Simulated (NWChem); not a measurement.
# HF/def2-SVP run of CH3F (fluoromethane)

We compute NMR shieldings of CH3F (fluoromethane). 

The results are computed with NWChem 7.3.0.

5 further runs of the same task are left out: 5 set aside as unsound or not needed.

**The experiment to reproduce.**

From NIST CCCBDB, for the gas: dipole moment 1.85 D.

The results are compared with them further down.

## (1) The molecule

The species is CH3F (5 atoms), meant as a singlet with charge 0. As SMILES, `CF`. The shape is that of a PBE0-D4/def2-TZVP optimisation.

Bond lengths: C1–F2 1.376 Å, C1–H3 1.092 Å, C1–H4 1.092 Å, C1–H5 1.092 Å. Angles: F2–C1–H3 109.1°, F2–C1–H4 109.1°, F2–C1–H5 109.1°, H3–C1–H4 109.9°, H3–C1–H5 109.9°, H4–C1–H5 109.9°.

## (2) Magnetic shielding at HF/def2-SVP

mol.nw reads:

```
start mol
title "CH3F nmr"
memory 2200 mb
charge 0
geometry units bohr noautosym nocenter noautoz
  C   -0.09580911   0.06217199   0.01473986
  F    2.06754935  -1.34265041  -0.31860782
  H   -1.73609139  -1.18466931  -0.10960412
  H   -0.19804330   1.50422200  -1.45886857
  H   -0.03741658   0.96092573   1.87215167
end
basis "ao basis" spherical bse
  * library def2-SVP
end
scf
  thresh 1e-05
  maxiter 80
  noprint "final vectors analysis"
end
property
  shielding
end
task scf property
```

Command:

```bash
$ nwchem mol.nw > mol.out
```

The log of the run:

```text
[...]
  functions       =    43
[...]
  wavefunction    = RHF
[...]
         Total SCF energy =   -138.929548516030
      One-electron energy =   -266.400439884849
      Two-electron energy =     90.019641238532
 Nuclear repulsion energy =     37.451250130288
        Time for solution =      1.5s
[...]
           isotropic =     136.8830
[...]
           isotropic =     489.4388
[...]
           isotropic =      28.1043
[...]
           isotropic =      28.1023
[...]
           isotropic =      28.1030
[...]
```

It took 7.5 s on 1 thread of Intel Xeon Platinum 8259CL at 2.50GHz (Skylake/Cascade Lake), shared host; peak memory 0.1 GiB.

## (3) Outcome

Level: HF/def2-SVP.

| quantity | value |
| --- | --- |
| total energy | -138.92955 Eh |
| dipole moment | 2.14 D |
| isotropic shielding of C1 | 136.9 ppm |
| isotropic shielding of F2 | 489.4 ppm |
| isotropic shielding of H3 | 28.1 ppm |

In words: Experiment gives 1.85 D for the dipole moment (NIST CCCBDB), so the computed value is 0.29 D (16 %) too high.
